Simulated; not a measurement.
# AlH4+ (triplet): PBE, BLYP, r2SCAN over a scan of the distance Al1–H5, cc-pVDZ

How well do these functionals follow the top wave-function level for AlH4+ (triplet) over a scan of the distance Al1–H5?

Program: an electronic-structure code, Gaussian basis. Level of theory: cc-pVDZ, all electrons in the functionals. These are calculated values, not measurements.

Plan: PBE, BLYP, r2SCAN, at 1.310 Å; 1.512 Å; 1.663 Å; 1.867 Å; 2.032 Å; 2.324 Å; 2.664 Å; 3.098 Å; 3.584 Å; 4.588 Å; 5.649 Å.

21 further runs of the same task are left out: 12 for a known fault of the program, 8 that didn't finish, 1 set aside as unsound or not needed.

### 1 What is computed

The geometry derives from a PBE0/def2-TZVP stationary point (not a proven minimum). One bond is set to the value named and the two fragments are kept rigid.

5 atoms, charge 1, spin multiplicity 3.

Atoms are counted from 1 here; the program's logs count them from 0.

Bond lengths: Al1–H2 1.663 Å, Al1–H3 1.663 Å, Al1–H4 1.663 Å, Al1–H5 1.663 Å. Angles: H2–Al1–H3 135.7°, H2–Al1–H4 64.5°, H2–Al1–H5 135.7°, H3–Al1–H4 135.7°, H3–Al1–H5 64.5°, H4–Al1–H5 135.7°.

No dispersion term is added.

The geometry shown and the zero of energy belong to the point 1.663 Å. The yardstick, FCI, and other wave-function levels (R restricted, U unrestricted, valence and pair active spaces) come from earlier runs.

### 2 PBE, 1.310 Å

The input, in.yaml:

```yaml
crystal:
  periodic: [false, false, false]
  atoms:
    - {symbol: Al, position_ang: [0.004376, -0.009712, -0.004296]}
    - {symbol: H, position_ang: [0.625556, 1.400717, 0.621620]}
    - {symbol: H, position_ang: [-0.620578, -1.417128, 0.624638]}
    - {symbol: H, position_ang: [-0.625519, 1.393809, -0.636995]}
    - {symbol: H, position_ang: [0.503413, -1.117410, -0.494264]}
basis:
  gaussian: {orbitals: cc-pVDZ}
total_charge: 1
magnetization: {spin_polarized: true, initial_magnetization: 2}
hamiltonian: {xc: {name: PBE}}
output: {orbitals: {seedname: orbitals}}
```

Run with:

```
$ dft run in.yaml --threads 1 --pin off --events-out ev --progress --plain --max-ram 2393MiB
```

What it wrote, shortened:

```text
Functional definition: PBE
  name "PBE"
  cite "Perdew, Burke & Ernzerhof, Phys. Rev. Lett. 77, 3865 (1996) doi:10.1103/PhysRevLett.77.3865"
  parent pbe
[...]
485 factors; their error is unknown
[...]
mean field -6643.46275229 eV, -244.1427530460 hartree, gradient 3.1e-5 eV, S^2 2.005569; 0 other end points of the search recorded, 0 dependent functions left out
reference -6643.46279472 eV, -244.1427546053 hartree; 9, 7 occupied and 29, 31 virtual orbitals, 485 factors
Total energy: -6643.46279472 eV, -244.1427546053 hartree
```

Run time: 0.84 s. Hardware: 1 thread of Arm Neoverse V1, shared host.

From the report: ⟨S²⟩ of the determinant 2.006 (pure triplet: 2.00).

### 3 PBE, 1.512 Å

The input, in.yaml:

```yaml
crystal:
  periodic: [false, false, false]
  atoms:
    - {symbol: Al, position_ang: [0.001875, -0.004161, -0.001841]}
    - {symbol: H, position_ang: [0.623055, 1.406268, 0.624076]}
    - {symbol: H, position_ang: [-0.623079, -1.411577, 0.627094]}
    - {symbol: H, position_ang: [-0.628020, 1.399360, -0.634539]}
    - {symbol: H, position_ang: [0.577863, -1.282664, -0.567361]}
basis:
  gaussian: {orbitals: cc-pVDZ}
total_charge: 1
magnetization: {spin_polarized: true, initial_magnetization: 2}
hamiltonian: {xc: {name: PBE}}
output: {orbitals: {seedname: orbitals}}
```

Launched as before.

What it wrote, shortened:

```text
Functional definition: PBE
  name "PBE"
  cite "Perdew, Burke & Ernzerhof, Phys. Rev. Lett. 77, 3865 (1996) doi:10.1103/PhysRevLett.77.3865"
  parent pbe
[...]
485 factors; their error is unknown
[...]
mean field -6644.31242025 eV, -244.1739777676 hartree, gradient 2.2e-5 eV, S^2 2.005613; 0 other end points of the search recorded, 0 dependent functions left out
reference -6644.31246246 eV, -244.1739793186 hartree; 9, 7 occupied and 29, 31 virtual orbitals, 485 factors
Total energy: -6644.31246246 eV, -244.1739793186 hartree
```

It took 0.81 s on 1 thread of Arm Neoverse V1, shared host.

From the report: ⟨S²⟩ of the determinant 2.006 (pure triplet: 2.00).

### 4 PBE, 1.663 Å

The input, in.yaml:

```yaml
crystal:
  periodic: [false, false, false]
  atoms:
    - {symbol: Al, position_ang: [0.000000, 0.000000, 0.000000]}
    - {symbol: H, position_ang: [0.621180, 1.410429, 0.625916]}
    - {symbol: H, position_ang: [-0.624953, -1.407416, 0.628935]}
    - {symbol: H, position_ang: [-0.629895, 1.403521, -0.632699]}
    - {symbol: H, position_ang: [0.633669, -1.406534, -0.622152]}
basis:
  gaussian: {orbitals: cc-pVDZ}
total_charge: 1
magnetization: {spin_polarized: true, initial_magnetization: 2}
hamiltonian: {xc: {name: PBE}}
output: {orbitals: {seedname: orbitals}}
```

The command is unchanged.

What it wrote, shortened:

```text
Functional definition: PBE
  name "PBE"
  cite "Perdew, Burke & Ernzerhof, Phys. Rev. Lett. 77, 3865 (1996) doi:10.1103/PhysRevLett.77.3865"
  parent pbe
[...]
485 factors; their error is unknown
[...]
mean field -6644.46833109 eV, -244.1797073853 hartree, gradient 4.9e-5 eV, S^2 2.005959; 0 other end points of the search recorded, 0 dependent functions left out
reference -6644.46837313 eV, -244.1797089301 hartree; 9, 7 occupied and 29, 31 virtual orbitals, 485 factors
Total energy: -6644.46837313 eV, -244.1797089301 hartree
```

Run time: 0.81 s. Hardware: 1 thread of Arm Neoverse V1, shared host.

From the report: ⟨S²⟩ of the determinant 2.006 (pure triplet: 2.00).

### 5 PBE, 1.867 Å

The input, in.yaml:

```yaml
crystal:
  periodic: [false, false, false]
  atoms:
    - {symbol: Al, position_ang: [-0.002521, 0.005595, 0.002475]}
    - {symbol: H, position_ang: [0.618660, 1.416024, 0.628391]}
    - {symbol: H, position_ang: [-0.627474, -1.401821, 0.631409]}
    - {symbol: H, position_ang: [-0.632415, 1.409116, -0.630224]}
    - {symbol: H, position_ang: [0.708703, -1.573085, -0.695823]}
basis:
  gaussian: {orbitals: cc-pVDZ}
total_charge: 1
magnetization: {spin_polarized: true, initial_magnetization: 2}
hamiltonian: {xc: {name: PBE}}
output: {orbitals: {seedname: orbitals}}
```

Same command.

What it wrote, shortened:

```text
Functional definition: PBE
  name "PBE"
  cite "Perdew, Burke & Ernzerhof, Phys. Rev. Lett. 77, 3865 (1996) doi:10.1103/PhysRevLett.77.3865"
  parent pbe
[...]
485 factors; their error is unknown
[...]
mean field -6644.39017725 eV, -244.1768352846 hartree, gradient 6.5e-5 eV, S^2 2.007263; 0 other end points of the search recorded, 0 dependent functions left out
reference -6644.39021913 eV, -244.1768368236 hartree; 9, 7 occupied and 29, 31 virtual orbitals, 485 factors
Total energy: -6644.39021913 eV, -244.1768368236 hartree
```

It took 0.84 s on 1 thread of Arm Neoverse V1, shared host.

From the report: ⟨S²⟩ of the determinant 2.007 (pure triplet: 2.00).

From 1.663 Å: +0.078 eV.

### 6 PBE, 2.032 Å

The input, in.yaml:

```yaml
crystal:
  periodic: [false, false, false]
  atoms:
    - {symbol: Al, position_ang: [-0.004563, 0.010129, 0.004480]}
    - {symbol: H, position_ang: [0.616617, 1.420558, 0.630397]}
    - {symbol: H, position_ang: [-0.629517, -1.397287, 0.633415]}
    - {symbol: H, position_ang: [-0.634458, 1.413650, -0.628218]}
    - {symbol: H, position_ang: [0.769516, -1.708070, -0.755531]}
basis:
  gaussian: {orbitals: cc-pVDZ}
total_charge: 1
magnetization: {spin_polarized: true, initial_magnetization: 2}
hamiltonian: {xc: {name: PBE}}
output: {orbitals: {seedname: orbitals}}
```

The command is unchanged.

What it wrote, shortened:

```text
Functional definition: PBE
  name "PBE"
  cite "Perdew, Burke & Ernzerhof, Phys. Rev. Lett. 77, 3865 (1996) doi:10.1103/PhysRevLett.77.3865"
  parent pbe
[...]
485 factors; their error is unknown
[...]
mean field -6644.24397380 eV, -244.1714624068 hartree, gradient 3.8e-5 eV, S^2 2.008710; 0 other end points of the search recorded, 0 dependent functions left out
reference -6644.24401589 eV, -244.1714639534 hartree; 9, 7 occupied and 29, 31 virtual orbitals, 485 factors
Total energy: -6644.24401589 eV, -244.1714639534 hartree
```

It took 0.84 s on 1 thread of Arm Neoverse V1, shared host.

From the report: ⟨S²⟩ of the determinant 2.009 (pure triplet: 2.00).

From 1.663 Å: +0.224 eV.

### 7 PBE, 2.324 Å

The input, in.yaml:

```yaml
crystal:
  periodic: [false, false, false]
  atoms:
    - {symbol: Al, position_ang: [-0.008179, 0.018154, 0.008030]}
    - {symbol: H, position_ang: [0.613002, 1.428583, 0.633946]}
    - {symbol: H, position_ang: [-0.633132, -1.389262, 0.636964]}
    - {symbol: H, position_ang: [-0.638073, 1.421675, -0.624669]}
    - {symbol: H, position_ang: [0.877136, -1.946952, -0.861196]}
basis:
  gaussian: {orbitals: cc-pVDZ}
total_charge: 1
magnetization: {spin_polarized: true, initial_magnetization: 2}
hamiltonian: {xc: {name: PBE}}
output: {orbitals: {seedname: orbitals}}
```

Same command.

What it wrote, shortened:

```text
Functional definition: PBE
  name "PBE"
  cite "Perdew, Burke & Ernzerhof, Phys. Rev. Lett. 77, 3865 (1996) doi:10.1103/PhysRevLett.77.3865"
  parent pbe
[...]
485 factors; their error is unknown
[...]
mean field -6644.02178890 eV, -244.1632972624 hartree, gradient 5.7e-5 eV, S^2 2.008522; 0 other end points of the search recorded, 0 dependent functions left out
reference -6644.02183119 eV, -244.1632988165 hartree; 9, 7 occupied and 29, 31 virtual orbitals, 485 factors
Total energy: -6644.02183119 eV, -244.1632988165 hartree
```

It took 0.84 s on 1 thread of Arm Neoverse V1, shared host.

From the report: ⟨S²⟩ of the determinant 2.009 (pure triplet: 2.00).

From 1.663 Å: +0.447 eV.

### 8 PBE, 2.664 Å

The input, in.yaml:

```yaml
crystal:
  periodic: [false, false, false]
  atoms:
    - {symbol: Al, position_ang: [-0.012388, 0.027497, 0.012163]}
    - {symbol: H, position_ang: [0.608792, 1.437926, 0.638079]}
    - {symbol: H, position_ang: [-0.637342, -1.379919, 0.641097]}
    - {symbol: H, position_ang: [-0.642283, 1.431018, -0.620536]}
    - {symbol: H, position_ang: [1.002448, -2.225102, -0.984230]}
basis:
  gaussian: {orbitals: cc-pVDZ}
total_charge: 1
magnetization: {spin_polarized: true, initial_magnetization: 2}
hamiltonian: {xc: {name: PBE}}
output: {orbitals: {seedname: orbitals}}
```

The command is unchanged.

What it wrote, shortened:

```text
Functional definition: PBE
  name "PBE"
  cite "Perdew, Burke & Ernzerhof, Phys. Rev. Lett. 77, 3865 (1996) doi:10.1103/PhysRevLett.77.3865"
  parent pbe
[...]
485 factors; their error is unknown
[...]
mean field -6643.89662324 eV, -244.1586975092 hartree, gradient 4.2e-5 eV, S^2 2.005873; 0 other end points of the search recorded, 0 dependent functions left out
reference -6643.89666652 eV, -244.1586990997 hartree; 9, 7 occupied and 29, 31 virtual orbitals, 485 factors
Total energy: -6643.89666652 eV, -244.1586990997 hartree
```

Run time: 0.9 s. Hardware: 1 thread of Arm Neoverse V1, shared host.

From the report: ⟨S²⟩ of the determinant 2.006 (pure triplet: 2.00).

From 1.663 Å: +0.572 eV.

### 9 PBE, 3.098 Å

The input, in.yaml:

```yaml
crystal:
  periodic: [false, false, false]
  atoms:
    - {symbol: Al, position_ang: [-0.017761, 0.039424, 0.017439]}
    - {symbol: H, position_ang: [0.603419, 1.449853, 0.643355]}
    - {symbol: H, position_ang: [-0.642715, -1.367992, 0.646373]}
    - {symbol: H, position_ang: [-0.647656, 1.442945, -0.615260]}
    - {symbol: H, position_ang: [1.162405, -2.580153, -1.141280]}
basis:
  gaussian: {orbitals: cc-pVDZ}
total_charge: 1
magnetization: {spin_polarized: true, initial_magnetization: 2}
hamiltonian: {xc: {name: PBE}}
output: {orbitals: {seedname: orbitals}}
```

The command is unchanged.

What it wrote, shortened:

```text
Functional definition: PBE
  name "PBE"
  cite "Perdew, Burke & Ernzerhof, Phys. Rev. Lett. 77, 3865 (1996) doi:10.1103/PhysRevLett.77.3865"
  parent pbe
[...]
485 factors; their error is unknown
[...]
mean field -6643.82756334 eV, -244.1561596046 hartree, gradient 9.9e-6 eV, S^2 2.005903; 0 other end points of the search recorded, 0 dependent functions left out
reference -6643.82760841 eV, -244.1561612609 hartree; 9, 7 occupied and 29, 31 virtual orbitals, 485 factors
Total energy: -6643.82760841 eV, -244.1561612609 hartree
```

Run time: 0.81 s. Hardware: 1 thread of Arm Neoverse V1, shared host.

From the report: ⟨S²⟩ of the determinant 2.006 (pure triplet: 2.00).

From 1.663 Å: +0.641 eV.

### 10 PBE, 3.584 Å

The input, in.yaml:

```yaml
crystal:
  periodic: [false, false, false]
  atoms:
    - {symbol: Al, position_ang: [-0.023778, 0.052780, 0.023346]}
    - {symbol: H, position_ang: [0.597402, 1.463209, 0.649263]}
    - {symbol: H, position_ang: [-0.648732, -1.354636, 0.652281]}
    - {symbol: H, position_ang: [-0.653673, 1.456301, -0.609352]}
    - {symbol: H, position_ang: [1.341527, -2.977744, -1.317146]}
basis:
  gaussian: {orbitals: cc-pVDZ}
total_charge: 1
magnetization: {spin_polarized: true, initial_magnetization: 2}
hamiltonian: {xc: {name: PBE}}
output: {orbitals: {seedname: orbitals}}
```

Launched as before.

What it wrote, shortened:

```text
Functional definition: PBE
  name "PBE"
  cite "Perdew, Burke & Ernzerhof, Phys. Rev. Lett. 77, 3865 (1996) doi:10.1103/PhysRevLett.77.3865"
  parent pbe
[...]
485 factors; their error is unknown
[...]
mean field -6643.78385916 eV, -244.1545535056 hartree, gradient 1.1e-5 eV, S^2 2.006759; 0 other end points of the search recorded, 0 dependent functions left out
reference -6643.78390576 eV, -244.1545552183 hartree; 9, 7 occupied and 29, 31 virtual orbitals, 485 factors
Total energy: -6643.78390576 eV, -244.1545552183 hartree
```

Run time: 0.9 s. Hardware: 1 thread of Arm Neoverse V1, shared host.

From the report: ⟨S²⟩ of the determinant 2.007 (pure triplet: 2.00).

From 1.663 Å: +0.684 eV.

### 11 PBE, 4.588 Å

The input, in.yaml:

```yaml
crystal:
  periodic: [false, false, false]
  atoms:
    - {symbol: Al, position_ang: [-0.036209, 0.080371, 0.035551]}
    - {symbol: H, position_ang: [0.584972, 1.490800, 0.661467]}
    - {symbol: H, position_ang: [-0.661162, -1.327045, 0.664485]}
    - {symbol: H, position_ang: [-0.666103, 1.483892, -0.597148]}
    - {symbol: H, position_ang: [1.711564, -3.799106, -1.680459]}
basis:
  gaussian: {orbitals: cc-pVDZ}
total_charge: 1
magnetization: {spin_polarized: true, initial_magnetization: 2}
hamiltonian: {xc: {name: PBE}}
output: {orbitals: {seedname: orbitals}}
```

Launched as before.

What it wrote, shortened:

```text
Functional definition: PBE
  name "PBE"
  cite "Perdew, Burke & Ernzerhof, Phys. Rev. Lett. 77, 3865 (1996) doi:10.1103/PhysRevLett.77.3865"
  parent pbe
[...]
485 factors; their error is unknown
[...]
mean field -6643.73546232 eV, -244.1527749547 hartree, gradient 3.2e-5 eV, S^2 2.007324; 0 other end points of the search recorded, 0 dependent functions left out
reference -6643.73551333 eV, -244.1527768293 hartree; 9, 7 occupied and 29, 31 virtual orbitals, 485 factors
Total energy: -6643.73551333 eV, -244.1527768293 hartree
```

Wall time 1.1 s (1 thread of Arm Neoverse V1, shared host).

From the report: ⟨S²⟩ of the determinant 2.007 (pure triplet: 2.00).

From 1.663 Å: +0.733 eV.

### 12 PBE, 5.649 Å

The input, in.yaml:

```yaml
crystal:
  periodic: [false, false, false]
  atoms:
    - {symbol: Al, position_ang: [-0.049345, 0.109529, 0.048448]}
    - {symbol: H, position_ang: [0.571836, 1.519958, 0.674364]}
    - {symbol: H, position_ang: [-0.674298, -1.297887, 0.677382]}
    - {symbol: H, position_ang: [-0.679239, 1.513050, -0.584251]}
    - {symbol: H, position_ang: [2.102611, -4.667098, -2.064399]}
basis:
  gaussian: {orbitals: cc-pVDZ}
total_charge: 1
magnetization: {spin_polarized: true, initial_magnetization: 2}
hamiltonian: {xc: {name: PBE}}
output: {orbitals: {seedname: orbitals}}
```

Same command.

What it wrote, shortened:

```text
Functional definition: PBE
  name "PBE"
  cite "Perdew, Burke & Ernzerhof, Phys. Rev. Lett. 77, 3865 (1996) doi:10.1103/PhysRevLett.77.3865"
  parent pbe
[...]
485 factors; their error is unknown
[...]
mean field -6643.71890509 eV, -244.1521664877 hartree, gradient 2.6e-5 eV, S^2 2.007369; 2 other end points of the search recorded, 0 dependent functions left out
reference -6643.71895898 eV, -244.1521684680 hartree; 9, 7 occupied and 29, 31 virtual orbitals, 485 factors
Total energy: -6643.71895898 eV, -244.1521684680 hartree
```

Run time: 1.2 s. Hardware: 1 thread of Arm Neoverse V1, shared host.

From the report: ⟨S²⟩ of the determinant 2.007 (pure triplet: 2.00).

From 1.663 Å: +0.749 eV.

### 13 BLYP, 1.310 Å

The input, in.yaml:

```yaml
crystal:
  periodic: [false, false, false]
  atoms:
    - {symbol: Al, position_ang: [0.004376, -0.009712, -0.004296]}
    - {symbol: H, position_ang: [0.625556, 1.400717, 0.621620]}
    - {symbol: H, position_ang: [-0.620578, -1.417128, 0.624638]}
    - {symbol: H, position_ang: [-0.625519, 1.393809, -0.636995]}
    - {symbol: H, position_ang: [0.503413, -1.117410, -0.494264]}
basis:
  gaussian: {orbitals: cc-pVDZ}
total_charge: 1
magnetization: {spin_polarized: true, initial_magnetization: 2}
hamiltonian: {xc: {name: BLYP}}
```

Launched as before.

What it wrote, shortened:

```text
Functional definition: BLYP
  name "BLYP"
  cite "Becke, Phys. Rev. A 38, 3098 (1988) doi:10.1103/PhysRevA.38.3098"
  cite "Lee, Yang & Parr, Phys. Rev. B 37, 785 (1988) doi:10.1103/PhysRevB.37.785"
[...]
485 factors; their error is unknown
[...]
mean field -6647.37811787 eV, -244.2866400771 hartree, gradient 2.6e-5 eV, S^2 2.006472; 0 other end points of the search recorded, 0 dependent functions left out
reference -6647.37841748 eV, -244.2866510875 hartree; 9, 7 occupied and 29, 31 virtual orbitals, 485 factors
Total energy: -6647.37841748 eV, -244.2866510875 hartree
```

It took 0.81 s on 1 thread of Arm Neoverse V1, shared host.

From the report: ⟨S²⟩ of the determinant 2.006 (pure triplet: 2.00).

### 14 BLYP, 1.512 Å

The input, in.yaml:

```yaml
crystal:
  periodic: [false, false, false]
  atoms:
    - {symbol: Al, position_ang: [0.001875, -0.004161, -0.001841]}
    - {symbol: H, position_ang: [0.623055, 1.406268, 0.624076]}
    - {symbol: H, position_ang: [-0.623079, -1.411577, 0.627094]}
    - {symbol: H, position_ang: [-0.628020, 1.399360, -0.634539]}
    - {symbol: H, position_ang: [0.577863, -1.282664, -0.567361]}
basis:
  gaussian: {orbitals: cc-pVDZ}
total_charge: 1
magnetization: {spin_polarized: true, initial_magnetization: 2}
hamiltonian: {xc: {name: BLYP}}
```

Launched as before.

What it wrote, shortened:

```text
Functional definition: BLYP
  name "BLYP"
  cite "Becke, Phys. Rev. A 38, 3098 (1988) doi:10.1103/PhysRevA.38.3098"
  cite "Lee, Yang & Parr, Phys. Rev. B 37, 785 (1988) doi:10.1103/PhysRevB.37.785"
[...]
485 factors; their error is unknown
[...]
mean field -6648.20806612 eV, -244.3171401127 hartree, gradient 1.2e-5 eV, S^2 2.006784; 0 other end points of the search recorded, 0 dependent functions left out
reference -6648.20836833 eV, -244.3171512188 hartree; 9, 7 occupied and 29, 31 virtual orbitals, 485 factors
Total energy: -6648.20836833 eV, -244.3171512188 hartree
```

Wall time 0.87 s (1 thread of Arm Neoverse V1, shared host).

From the report: ⟨S²⟩ of the determinant 2.007 (pure triplet: 2.00).

### 15 BLYP, 1.663 Å

The input, in.yaml:

```yaml
crystal:
  periodic: [false, false, false]
  atoms:
    - {symbol: Al, position_ang: [0.000000, 0.000000, 0.000000]}
    - {symbol: H, position_ang: [0.621180, 1.410429, 0.625916]}
    - {symbol: H, position_ang: [-0.624953, -1.407416, 0.628935]}
    - {symbol: H, position_ang: [-0.629895, 1.403521, -0.632699]}
    - {symbol: H, position_ang: [0.633669, -1.406534, -0.622152]}
basis:
  gaussian: {orbitals: cc-pVDZ}
total_charge: 1
magnetization: {spin_polarized: true, initial_magnetization: 2}
hamiltonian: {xc: {name: BLYP}}
```

The command is unchanged.

What it wrote, shortened:

```text
Functional definition: BLYP
  name "BLYP"
  cite "Becke, Phys. Rev. A 38, 3098 (1988) doi:10.1103/PhysRevA.38.3098"
  cite "Lee, Yang & Parr, Phys. Rev. B 37, 785 (1988) doi:10.1103/PhysRevB.37.785"
[...]
485 factors; their error is unknown
[...]
mean field -6648.36007289 eV, -244.3227262582 hartree, gradient 6.0e-6 eV, S^2 2.007336; 0 other end points of the search recorded, 0 dependent functions left out
reference -6648.36037715 eV, -244.3227374396 hartree; 9, 7 occupied and 29, 31 virtual orbitals, 485 factors
Total energy: -6648.36037715 eV, -244.3227374396 hartree
```

It took 0.81 s on 1 thread of Arm Neoverse V1, shared host.

From the report: ⟨S²⟩ of the determinant 2.007 (pure triplet: 2.00).

### 16 BLYP, 1.867 Å

The input, in.yaml:

```yaml
crystal:
  periodic: [false, false, false]
  atoms:
    - {symbol: Al, position_ang: [-0.002521, 0.005595, 0.002475]}
    - {symbol: H, position_ang: [0.618660, 1.416024, 0.628391]}
    - {symbol: H, position_ang: [-0.627474, -1.401821, 0.631409]}
    - {symbol: H, position_ang: [-0.632415, 1.409116, -0.630224]}
    - {symbol: H, position_ang: [0.708703, -1.573085, -0.695823]}
basis:
  gaussian: {orbitals: cc-pVDZ}
total_charge: 1
magnetization: {spin_polarized: true, initial_magnetization: 2}
hamiltonian: {xc: {name: BLYP}}
```

Launched as before.

What it wrote, shortened:

```text
Functional definition: BLYP
  name "BLYP"
  cite "Becke, Phys. Rev. A 38, 3098 (1988) doi:10.1103/PhysRevA.38.3098"
  cite "Lee, Yang & Parr, Phys. Rev. B 37, 785 (1988) doi:10.1103/PhysRevB.37.785"
[...]
485 factors; their error is unknown
[...]
mean field -6648.28648728 eV, -244.3200220371 hartree, gradient 4.0e-5 eV, S^2 2.008610; 0 other end points of the search recorded, 0 dependent functions left out
reference -6648.28679285 eV, -244.3200332664 hartree; 9, 7 occupied and 29, 31 virtual orbitals, 485 factors
Total energy: -6648.28679285 eV, -244.3200332664 hartree
```

Run time: 0.81 s. Hardware: 1 thread of Arm Neoverse V1, shared host.

From the report: ⟨S²⟩ of the determinant 2.009 (pure triplet: 2.00).

From 1.663 Å: +0.074 eV.

### 17 BLYP, 2.032 Å

The input, in.yaml:

```yaml
crystal:
  periodic: [false, false, false]
  atoms:
    - {symbol: Al, position_ang: [-0.004563, 0.010129, 0.004480]}
    - {symbol: H, position_ang: [0.616617, 1.420558, 0.630397]}
    - {symbol: H, position_ang: [-0.629517, -1.397287, 0.633415]}
    - {symbol: H, position_ang: [-0.634458, 1.413650, -0.628218]}
    - {symbol: H, position_ang: [0.769516, -1.708070, -0.755531]}
basis:
  gaussian: {orbitals: cc-pVDZ}
total_charge: 1
magnetization: {spin_polarized: true, initial_magnetization: 2}
hamiltonian: {xc: {name: BLYP}}
```

Launched as before.

What it wrote, shortened:

```text
Functional definition: BLYP
  name "BLYP"
  cite "Becke, Phys. Rev. A 38, 3098 (1988) doi:10.1103/PhysRevA.38.3098"
  cite "Lee, Yang & Parr, Phys. Rev. B 37, 785 (1988) doi:10.1103/PhysRevB.37.785"
[...]
485 factors; their error is unknown
[...]
mean field -6648.14548282 eV, -244.3148402188 hartree, gradient 8.1e-5 eV, S^2 2.009616; 0 other end points of the search recorded, 0 dependent functions left out
reference -6648.14579158 eV, -244.3148515657 hartree; 9, 7 occupied and 29, 31 virtual orbitals, 485 factors
Total energy: -6648.14579158 eV, -244.3148515657 hartree
```

It took 0.84 s on 1 thread of Arm Neoverse V1, shared host.

From the report: ⟨S²⟩ of the determinant 2.010 (pure triplet: 2.00).

From 1.663 Å: +0.215 eV.

[end of part 1 of 3]
